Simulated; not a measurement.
# BNH (quartet): B97M-V, PBE0 over a scan of the distance B1–H3, cc-pVDZ, part 2 of 3

Gaussian basis; cc-pVDZ, all electrons in the functionals. Earlier steps stand in the parts before.

### 14 PBE0, 1.061 Å

Input file in.yaml:

```yaml
crystal:
  periodic: [false, false, false]
  atoms:
    - {symbol: B, position_ang: [0.000000, -0.180742, 0.776407]}
    - {symbol: N, position_ang: [0.000000, 0.091911, -0.701582]}
    - {symbol: H, position_ang: [0.000000, 0.661379, 1.421817]}
basis:
  gaussian: {orbitals: cc-pVDZ}
magnetization: {spin_polarized: true, initial_magnetization: 3}
hamiltonian: {xc: {name: PBE0}}
output: {forces: true, orbitals: {seedname: orbitals}}
```

Command:

```console
$ dft run in.yaml --threads 1 --pin off --events-out ev --progress --plain --max-ram 2393MiB
```

The log of the run:

```text
Functional definition: PBE0
  name "PBE0"
  cite "Adamo & Barone, J. Chem. Phys. 110, 6158 (1999) doi:10.1063/1.478522"
  cite "Perdew, Burke & Ernzerhof, Phys. Rev. Lett. 77, 3865 (1996) doi:10.1103/PhysRevLett.77.3865"
  parent pbe
  parameter a = 0.25
  parameter kappa = 0.804
  parameter beta = 0.06672455060314922
  exchange = (1 - a)*pbe_x(kappa = kappa, mu = beta*pi^2/3) + a*exact_x
  correlation = pbe_c(beta = beta)
311 factors; integrals over basis functions are off by at most 1.0e-3 eV
mean field evaluation 1: about -2172.8533 eV, gradient 8.8e0 eV
mean field evaluation 2: about -2173.2197 eV, gradient 4.6e0 eV
mean field evaluation 4: about -2173.3356 eV, gradient 3.3e-1 eV
mean field evaluation 8: about -2173.3363 eV, gradient 2.3e-2 eV
mean field evaluation 16: about -2173.1991 eV, gradient 1.9e0 eV
mean field -2173.33628751 eV, -79.8686354256 hartree, gradient 4.1e-5 eV, S^2 3.753948; 1 other end points of the search recorded, 0 dependent functions left out
the calculation of the forces begins
reference -2173.33630517 eV, -79.8686360746 hartree; 8, 5 occupied and 25, 28 virtual orbitals, 311 factors
Total energy: -2173.33630517 eV, -79.8686360746 hartree
Atom 0 at     0.000000    -0.180742     0.776407 Å, force    -0.000000    -4.126138    -2.987306 eV/Å
Atom 1 at     0.000000     0.091911    -0.701582 Å, force     0.000000    -0.008379    -0.290055 eV/Å
Atom 2 at     0.000000     0.661379     1.421817 Å, force    -0.000000     4.134517     3.277361 eV/Å
Dipole moment:    -0.000000     0.036791     0.160964 e Å
```

Run time: 0.63 s. Hardware: 1 thread of Arm Neoverse V1, shared host.

From the report: ⟨S²⟩ of the determinant 3.754 (pure quartet: 3.75).

The fields below are evaluated on a grid from the run's orbitals.

Frontier orbitals at PBE0/cc-pVDZ (alpha spin), with the share of their density that lies nearest to each atom:

| orbital | energy (eV) | lies on |
| --- | --- | --- |
| HOMO | -5.90 | B1 64 %; N2 23 %; H3 13 % |
| LUMO | -1.51 | B1 64 %; N2 18 %; H3 18 % |

ELF in a plane through or near 3 of the atoms.

Ten even steps from '0' (0.00) to '9' (1.00):
```
0000000000000011000000000000
0000000000013455421000000000
0000000000137899874200000000
0000000000037999997410000000
0000000000036999998621000000
0000000000036899997421000000
0000012221136788875310000000
0000134554456312675310000000
0001357777787195488632000000
0002578885688273799976200000
0002689973077559999999500000
0002689997675359999999500000
0001579999863138999998300000
0001368898752015999975200000
0000146777631002688632000000
0000013444310000233200000000
0000000000000000000000000000
0000000000000000000000000000
0000000000000000000000000000
0000000000000000000000000000
```
The map spans 7.6 Å across and 6.0 Å up, centred on the molecule. Atoms in the plane (x, y in Å): B1 (0.2, 0.4), N2 (-1.2, -0.2), H3 (1.0, -0.3).

log10 of the density (e/Å³) in the same plane.

Values, 10 rows by 14 columns:
```
-4.0 -4.0 -4.0 -4.0 -3.8 -3.2 -2.9 -2.7 -2.8 -3.1 -3.5 -4.0 -4.0 -4.0
-4.0 -4.0 -4.0 -3.6 -3.1 -2.5 -2.1 -1.9 -2.0 -2.3 -2.8 -3.3 -4.0 -4.0
-4.0 -4.0 -3.4 -2.6 -2.2 -1.7 -1.2 -0.9 -1.1 -1.6 -2.3 -2.8 -3.7 -4.0
-4.0 -3.5 -2.4 -1.6 -1.3 -0.9 -0.5 -0.3 -0.5 -1.1 -1.9 -2.5 -3.4 -4.0
-4.0 -2.9 -1.7 -0.8 -0.2  0.0  0.0  1.3 -0.1 -0.6 -1.5 -2.2 -3.2 -4.0
-4.0 -2.5 -1.4 -0.3  0.5  0.8  0.1 -0.1  0.2 -0.1 -1.2 -2.0 -3.0 -4.0
-4.0 -2.8 -1.6 -0.6 -0.1  0.0 -0.6 -0.8 -0.5 -0.7 -1.5 -2.2 -3.2 -4.0
-4.0 -3.4 -2.2 -1.5 -1.1 -1.0 -1.5 -1.7 -1.6 -1.7 -2.2 -2.7 -3.5 -4.0
-4.0 -4.0 -3.7 -2.8 -2.6 -2.5 -2.8 -2.9 -2.8 -2.9 -3.2 -3.6 -4.0 -4.0
-4.0 -4.0 -4.0 -4.0 -4.0 -4.0 -4.0 -3.8 -3.7 -3.8 -4.0 -4.0 -4.0 -4.0
```
The map spans 7.6 Å across and 6.0 Å up, centred on the molecule. Atoms in the plane (x, y in Å): B1 (0.2, 0.4), N2 (-1.2, -0.2), H3 (1.0, -0.3).

On the surface of density 0.002 e/bohr³ the electrostatic potential runs from -1.04 V near N2 to 1.75 V near B1.

The spin density lies nearest to N2 62 %; B1 34 %.

### 15 PBE0, 1.206 Å

Input file in.yaml:

```yaml
crystal:
  periodic: [false, false, false]
  atoms:
    - {symbol: B, position_ang: [0.000000, -0.185227, 0.772970]}
    - {symbol: N, position_ang: [0.000000, 0.087426, -0.705019]}
    - {symbol: H, position_ang: [0.000000, 0.771807, 1.506451]}
basis:
  gaussian: {orbitals: cc-pVDZ}
magnetization: {spin_polarized: true, initial_magnetization: 3}
hamiltonian: {xc: {name: PBE0}}
output: {forces: true, orbitals: {seedname: orbitals}}
```

The command is unchanged.

The log of the run:

```text
Functional definition: PBE0
  name "PBE0"
  cite "Adamo & Barone, J. Chem. Phys. 110, 6158 (1999) doi:10.1063/1.478522"
  cite "Perdew, Burke & Ernzerhof, Phys. Rev. Lett. 77, 3865 (1996) doi:10.1103/PhysRevLett.77.3865"
  parent pbe
  parameter a = 0.25
  parameter kappa = 0.804
  parameter beta = 0.06672455060314922
  exchange = (1 - a)*pbe_x(kappa = kappa, mu = beta*pi^2/3) + a*exact_x
  correlation = pbe_c(beta = beta)
312 factors; integrals over basis functions are off by at most 9.0e-4 eV
mean field evaluation 1: about -2173.2277 eV, gradient 8.8e0 eV
mean field evaluation 2: about -2173.5167 eV, gradient 5.8e0 eV
mean field evaluation 4: about -2173.6970 eV, gradient 3.3e-1 eV
mean field evaluation 8: about -2173.6988 eV, gradient 2.4e-2 eV
mean field evaluation 16: about -2172.8460 eV, gradient 4.9e0 eV
mean field -2173.69882016 eV, -79.8819582547 hartree, gradient 4.3e-5 eV, S^2 3.754009; 1 other end points of the search recorded, 0 dependent functions left out
the calculation of the forces begins
reference -2173.69883809 eV, -79.8819589139 hartree; 8, 5 occupied and 25, 28 virtual orbitals, 312 factors
Total energy: -2173.69883809 eV, -79.8819589139 hartree
Atom 0 at     0.000000    -0.185227     0.772970 Å, force     0.000000    -0.286936    -0.012817 eV/Å
Atom 1 at     0.000000     0.087426    -0.705019 Å, force    -0.000000     0.034566    -0.177913 eV/Å
Atom 2 at     0.000000     0.771807     1.506451 Å, force     0.000000     0.252369     0.190730 eV/Å
Dipole moment:     0.000000     0.009667     0.134978 e Å
```

It took 0.69 s on 1 thread of Arm Neoverse V1, shared host.

From the report: ⟨S²⟩ of the determinant 3.754 (pure quartet: 3.75).

The fields below are evaluated on a grid from the run's orbitals.

Frontier orbitals at PBE0/cc-pVDZ (alpha spin), with the share of their density that lies nearest to each atom:

| orbital | energy (eV) | lies on |
| --- | --- | --- |
| HOMO-1 | -10.05 | N2 65 %; B1 19 %; H3 16 % |
| HOMO | -5.98 | B1 62 %; N2 23 %; H3 15 % |
| LUMO | -1.56 | B1 67 %; N2 18 %; H3 15 % |

ELF in a plane through or near 3 of the atoms.

Values, 10 rows by 14 columns:
```
0.00 0.00 0.00 0.00 0.00 0.01 0.05 0.12 0.04 0.01 0.00 0.00 0.00 0.00
0.00 0.00 0.00 0.00 0.01 0.20 0.80 0.90 0.82 0.35 0.02 0.00 0.00 0.00
0.00 0.00 0.00 0.00 0.01 0.13 0.80 0.98 0.97 0.71 0.14 0.01 0.00 0.00
0.00 0.00 0.03 0.15 0.14 0.22 0.70 0.82 0.86 0.49 0.10 0.02 0.00 0.00
0.00 0.01 0.30 0.69 0.72 0.78 0.65 0.89 0.61 0.86 0.59 0.15 0.00 0.00
0.00 0.05 0.62 0.92 0.71 0.15 0.78 0.59 1.00 1.00 0.99 0.80 0.03 0.00
0.00 0.02 0.55 0.91 0.95 0.85 0.37 0.24 0.99 1.00 0.98 0.64 0.02 0.00
0.00 0.00 0.20 0.67 0.80 0.67 0.12 0.03 0.63 0.91 0.61 0.13 0.00 0.00
0.00 0.00 0.00 0.02 0.07 0.04 0.00 0.00 0.03 0.05 0.01 0.00 0.00 0.00
0.00 0.00 0.00 0.00 0.00 0.00 0.00 0.00 0.00 0.00 0.00 0.00 0.00 0.00
```
The map spans 7.6 Å across and 6.1 Å up, centred on the molecule. Atoms in the plane (x, y in Å): B1 (0.1, 0.5), N2 (-1.2, -0.2), H3 (1.1, -0.3).

log10 of the density (e/Å³) in the same plane.

Ten even steps from ' ' (-4.0) to '@' (1.2):
```
                  ......::::::::::::....                
                ....::::::--------::::......            
              ....::--------==--------::::..            
            ....::----==============----::::..          
        ....::::----==++++++++++++++==----::::..        
      ..::::----====++++**********++++==----::..        
      ..::--====++++++****######****++==----::....      
    ..::--==++++********##########**++++==----::..      
    ::--==++****##########@@@@%%####**++====--::..      
  ..::--==++**##%%%%%%%%####@@%%######**++==--::::..    
  ..::==++**####%%@@@@%%##########%%##**++++==--::..    
  ..::--++**####%%@@%%####****########**++++==--::..    
    ::--==++****########**++++********++++==--::....    
    ..--====++**********++++++++++++++======--::..      
    ..::--====++++++++++================----::....      
      ..::--============----------------::::::..        
          ..::::::::::::::::::::::::::......            
              ..........................                
                                                        
                                                        
```
The map spans 7.6 Å across and 6.1 Å up, centred on the molecule. Atoms in the plane (x, y in Å): B1 (0.1, 0.5), N2 (-1.2, -0.2), H3 (1.1, -0.3).

On the surface of density 0.002 e/bohr³ the electrostatic potential runs from -0.99 V near N2 to 1.74 V near B1.

The spin density lies nearest to N2 62 %; B1 33 %.

### 16 PBE0, 1.319 Å

Input file in.yaml:

```yaml
crystal:
  periodic: [false, false, false]
  atoms:
    - {symbol: B, position_ang: [0.000000, -0.188734, 0.770282]}
    - {symbol: N, position_ang: [0.000000, 0.083919, -0.707707]}
    - {symbol: H, position_ang: [0.000000, 0.858162, 1.572634]}
basis:
  gaussian: {orbitals: cc-pVDZ}
magnetization: {spin_polarized: true, initial_magnetization: 3}
hamiltonian: {xc: {name: PBE0}}
output: {forces: true, orbitals: {seedname: orbitals}}
```

The command is unchanged.

The log of the run:

```text
Functional definition: PBE0
  name "PBE0"
  cite "Adamo & Barone, J. Chem. Phys. 110, 6158 (1999) doi:10.1063/1.478522"
  cite "Perdew, Burke & Ernzerhof, Phys. Rev. Lett. 77, 3865 (1996) doi:10.1103/PhysRevLett.77.3865"
  parent pbe
  parameter a = 0.25
  parameter kappa = 0.804
  parameter beta = 0.06672455060314922
  exchange = (1 - a)*pbe_x(kappa = kappa, mu = beta*pi^2/3) + a*exact_x
  correlation = pbe_c(beta = beta)
312 factors; integrals over basis functions are off by at most 9.9e-4 eV
mean field evaluation 1: about -2173.1252 eV, gradient 8.8e0 eV
mean field evaluation 2: about -2173.3644 eV, gradient 6.7e0 eV
mean field evaluation 4: about -2173.6079 eV, gradient 3.4e-1 eV
mean field evaluation 8: about -2173.6104 eV, gradient 2.7e-2 eV
mean field evaluation 16: about -2172.7635 eV, gradient 4.7e0 eV
mean field -2173.61041316 eV, -79.8787093574 hartree, gradient 6.3e-5 eV, S^2 3.754257; 1 other end points of the search recorded, 0 dependent functions left out
the calculation of the forces begins
reference -2173.61043141 eV, -79.8787100282 hartree; 8, 5 occupied and 25, 28 virtual orbitals, 312 factors
Total energy: -2173.61043141 eV, -79.8787100282 hartree
Atom 0 at     0.000000    -0.188734     0.770282 Å, force     0.000000     1.231357     1.120291 eV/Å
Atom 1 at     0.000000     0.083919    -0.707707 Å, force    -0.000000     0.063258    -0.052435 eV/Å
Atom 2 at     0.000000     0.858162     1.572634 Å, force     0.000000    -1.294616    -1.067856 eV/Å
Dipole moment:     0.000000    -0.016374     0.109811 e Å
```

Run time: 0.69 s. Hardware: 1 thread of Arm Neoverse V1, shared host.

From the report: ⟨S²⟩ of the determinant 3.754 (pure quartet: 3.75).

From 1.206 Å: +2.0 kcal/mol.

### 17 PBE0, 1.460 Å

Input file in.yaml:

```yaml
crystal:
  periodic: [false, false, false]
  atoms:
    - {symbol: B, position_ang: [0.000000, -0.193102, 0.766934]}
    - {symbol: N, position_ang: [0.000000, 0.079551, -0.711055]}
    - {symbol: H, position_ang: [0.000000, 0.965707, 1.655058]}
basis:
  gaussian: {orbitals: cc-pVDZ}
magnetization: {spin_polarized: true, initial_magnetization: 3}
hamiltonian: {xc: {name: PBE0}}
output: {forces: true, orbitals: {seedname: orbitals}}
```

The command is unchanged.

The log of the run:

```text
Functional definition: PBE0
  name "PBE0"
  cite "Adamo & Barone, J. Chem. Phys. 110, 6158 (1999) doi:10.1063/1.478522"
  cite "Perdew, Burke & Ernzerhof, Phys. Rev. Lett. 77, 3865 (1996) doi:10.1103/PhysRevLett.77.3865"
  parent pbe
  parameter a = 0.25
  parameter kappa = 0.804
  parameter beta = 0.06672455060314922
  exchange = (1 - a)*pbe_x(kappa = kappa, mu = beta*pi^2/3) + a*exact_x
  correlation = pbe_c(beta = beta)
312 factors; integrals over basis functions are off by at most 1.3e-3 eV
mean field evaluation 1: about -2172.7523 eV, gradient 9.1e0 eV
mean field evaluation 2: about -2172.9234 eV, gradient 8.0e0 eV
mean field evaluation 4: about -2173.2736 eV, gradient 3.5e-1 eV
mean field evaluation 8: about -2173.2774 eV, gradient 3.3e-2 eV
mean field evaluation 16: about -2173.2775 eV, gradient 3.2e-5 eV
mean field -2173.27746317 eV, -79.8664736713 hartree, gradient 3.2e-5 eV, S^2 3.755397; 1 other end points of the search recorded, 0 dependent functions left out
the calculation of the forces begins
reference -2173.27748191 eV, -79.8664743597 hartree; 8, 5 occupied and 25, 28 virtual orbitals, 312 factors
Total energy: -2173.27748191 eV, -79.8664743597 hartree
Atom 0 at     0.000000    -0.193102     0.766934 Å, force     0.000000     2.111968     1.684287 eV/Å
Atom 1 at     0.000000     0.079551    -0.711055 Å, force     0.000000     0.088870     0.151441 eV/Å
Atom 2 at     0.000000     0.965707     1.655058 Å, force    -0.000000    -2.200839    -1.835728 eV/Å
Dipole moment:     0.000000    -0.054179     0.073834 e Å
```

It took 0.69 s on 1 thread of Arm Neoverse V1, shared host.

From the report: ⟨S²⟩ of the determinant 3.755 (pure quartet: 3.75).

From 1.206 Å: +9.7 kcal/mol.

### 18 PBE0, 1.653 Å

Input file in.yaml:

```yaml
crystal:
  periodic: [false, false, false]
  atoms:
    - {symbol: B, position_ang: [0.000000, -0.199080, 0.762352]}
    - {symbol: N, position_ang: [0.000000, 0.073573, -0.715637]}
    - {symbol: H, position_ang: [0.000000, 1.112913, 1.767878]}
basis:
  gaussian: {orbitals: cc-pVDZ}
magnetization: {spin_polarized: true, initial_magnetization: 3}
hamiltonian: {xc: {name: PBE0}}
output: {forces: true, orbitals: {seedname: orbitals}}
```

The command is unchanged.

The log of the run:

```text
Functional definition: PBE0
  name "PBE0"
  cite "Adamo & Barone, J. Chem. Phys. 110, 6158 (1999) doi:10.1063/1.478522"
  cite "Perdew, Burke & Ernzerhof, Phys. Rev. Lett. 77, 3865 (1996) doi:10.1103/PhysRevLett.77.3865"
  parent pbe
  parameter a = 0.25
  parameter kappa = 0.804
  parameter beta = 0.06672455060314922
  exchange = (1 - a)*pbe_x(kappa = kappa, mu = beta*pi^2/3) + a*exact_x
  correlation = pbe_c(beta = beta)
313 factors; integrals over basis functions are off by at most 1.1e-3 eV
mean field evaluation 1: about -2172.0499 eV, gradient 9.8e0 eV
mean field evaluation 2: about -2172.0418 eV, gradient 1.1e1 eV
mean field evaluation 4: about -2172.6683 eV, gradient 4.1e-1 eV
mean field evaluation 8: about -2172.6747 eV, gradient 4.5e-2 eV
mean field evaluation 16: about -2172.6748 eV, gradient 2.9e-5 eV
mean field -2172.67480143 eV, -79.8443262606 hartree, gradient 2.9e-5 eV, S^2 3.761893; 1 other end points of the search recorded, 0 dependent functions left out
the calculation of the forces begins
reference -2172.67482082 eV, -79.8443269731 hartree; 8, 5 occupied and 25, 28 virtual orbitals, 313 factors
Total energy: -2172.67482082 eV, -79.8443269731 hartree
Atom 0 at     0.000000    -0.199080     0.762352 Å, force    -0.000000     2.341609     1.546309 eV/Å
Atom 1 at     0.000000     0.073573    -0.715637 Å, force     0.000000     0.094188     0.538541 eV/Å
Atom 2 at     0.000000     1.112913     1.767878 Å, force     0.000000    -2.435797    -2.084850 eV/Å
Dipole moment:    -0.000000    -0.113229     0.021772 e Å
```

Run time: 0.69 s. Hardware: 1 thread of Arm Neoverse V1, shared host.

From the report: ⟨S²⟩ of the determinant 3.762 (pure quartet: 3.75).

From 1.206 Å: +23.6 kcal/mol.

### 19 PBE0, 1.898 Å

Input file in.yaml:

```yaml
crystal:
  periodic: [false, false, false]
  atoms:
    - {symbol: B, position_ang: [0.000000, -0.206670, 0.756536]}
    - {symbol: N, position_ang: [0.000000, 0.065983, -0.721453]}
    - {symbol: H, position_ang: [0.000000, 1.299781, 1.911096]}
basis:
  gaussian: {orbitals: cc-pVDZ}
magnetization: {spin_polarized: true, initial_magnetization: 3}
hamiltonian: {xc: {name: PBE0}}
output: {orbitals: {seedname: orbitals}}
```

The command is unchanged.

The log of the run, shortened:

```text
Functional definition: PBE0
  name "PBE0"
  cite "Adamo & Barone, J. Chem. Phys. 110, 6158 (1999) doi:10.1063/1.478522"
  cite "Perdew, Burke & Ernzerhof, Phys. Rev. Lett. 77, 3865 (1996) doi:10.1103/PhysRevLett.77.3865"
  parent pbe
[...]
314 factors; integrals over basis functions are off by at most 1.5e-3 eV
[...]
mean field -2171.95881861 eV, -79.8180143775 hartree, gradient 1.6e-5 eV, S^2 3.794775; 3 other end points of the search recorded, 0 dependent functions left out
reference -2171.95883864 eV, -79.8180151135 hartree; 8, 5 occupied and 25, 28 virtual orbitals, 314 factors
Total energy: -2171.95883864 eV, -79.8180151135 hartree
```

It took 0.72 s on 1 thread of Arm Neoverse V1, shared host.

From the report: ⟨S²⟩ of the determinant 3.795 (pure quartet: 3.75).

From 1.206 Å: +40.1 kcal/mol.

The fields below are evaluated on a grid from the run's orbitals.

Frontier orbitals at PBE0/cc-pVDZ (alpha spin), with the share of their density that lies nearest to each atom:

| orbital | energy (eV) | lies on |
| --- | --- | --- |
| HOMO | -6.71 | B1 44 %; H3 40 %; N2 17 % |
| LUMO | -1.84 | B1 76 %; N2 18 % |

ELF in a plane through or near 3 of the atoms.

Ten even steps from '0' (0.00) to '9' (1.00):
```
0000000000000000000000000000
0000000000012221000000000000
0000000002578887410000000000
0000000013689998631000000000
0000000002689999841000000000
0000000002589999852000000000
0000000113565579863232100000
0000001235640528865677620000
0000023567862836888999961000
0000136778983228999999982000
0000268851587568999999994000
0000368962475446899999983000
0000368998764224899999982000
0000258999863102699999851000
0000025788741000379997410000
0000002565420000146652000000
0000000122100000011100000000
0000000000000000000000000000
0000000000000000000000000000
0000000000000000000000000000
```
The map spans 8.3 Å across and 6.4 Å up, centred on the molecule. Atoms in the plane (x, y in Å): B1 (-0.2, 0.6), N2 (-1.4, -0.3), H3 (1.5, -0.2).

log10 of the density (e/Å³) in the same plane.

Ten even steps from ' ' (-4.0) to '@' (1.1):
```
                  ......::::::......                    
              ....::::::::--::::::::....                
            ..::::------======------::::..              
            ..::----====++++++====----::::..            
          ..::----==++++++++++++++==----::....          
        ....::--==++++**********++++==----::::..        
      ..::----==++++****########**++++====----::..      
      ..::--==++****####%%@@%%##****++++++==--::::..    
    ..::--==++**########@@@@%%##********++====--::..    
    ..::==++**####%%%%%%##%%######**##****++==--::..    
    ..--==++**%%@@@@%%%%####******########++==--::::..  
    ..--==++**%%@@@@%%####**********####**++==--::::..  
    ..--==++**##%%%%%%##**++++++++********++==--::..    
    ..::--==++**######**++++====++++++++++==----::..    
      ..::--==++++++++++====----==========--::::..      
        ..::--==========------------------::::..        
          ..::----------::::::::::::::::::....          
            ..::::::::......................            
                                                        
                                                        
```
The map spans 8.3 Å across and 6.4 Å up, centred on the molecule. Atoms in the plane (x, y in Å): B1 (-0.2, 0.6), N2 (-1.4, -0.3), H3 (1.5, -0.2).

On the surface of density 0.002 e/bohr³ the electrostatic potential runs from -0.76 V near N2 to 1.72 V near B1.

The spin density lies nearest to N2 57 %; B1 29 %; H3 15 %.

### 20 PBE0, 2.188 Å

Input file in.yaml:

```yaml
crystal:
  periodic: [false, false, false]
  atoms:
    - {symbol: B, position_ang: [0.000000, -0.215653, 0.749651]}
    - {symbol: N, position_ang: [0.000000, 0.057000, -0.728338]}
    - {symbol: H, position_ang: [0.000000, 1.520972, 2.080619]}
basis:
  gaussian: {orbitals: cc-pVDZ}
magnetization: {spin_polarized: true, initial_magnetization: 3}
hamiltonian: {xc: {name: PBE0}}
output: {orbitals: {seedname: orbitals}}
```

The command is unchanged.

The log of the run, shortened:

```text
Functional definition: PBE0
  name "PBE0"
  cite "Adamo & Barone, J. Chem. Phys. 110, 6158 (1999) doi:10.1063/1.478522"
  cite "Perdew, Burke & Ernzerhof, Phys. Rev. Lett. 77, 3865 (1996) doi:10.1103/PhysRevLett.77.3865"
  parent pbe
[...]
312 factors; integrals over basis functions are off by at most 1.5e-3 eV
[...]
mean field -2171.44307274 eV, -79.7990610662 hartree, gradient 1.4e-5 eV, S^2 3.842435; 3 other end points of the search recorded, 0 dependent functions left out
reference -2171.44309421 eV, -79.7990618554 hartree; 8, 5 occupied and 25, 28 virtual orbitals, 312 factors
Total energy: -2171.44309421 eV, -79.7990618554 hartree
```

Wall time 0.84 s (1 thread of Arm Neoverse V1, shared host).

From the report: ⟨S²⟩ of the determinant 3.842 (pure quartet: 3.75).

From 1.206 Å: +52.0 kcal/mol.

(Continued in part 3 of 3.)
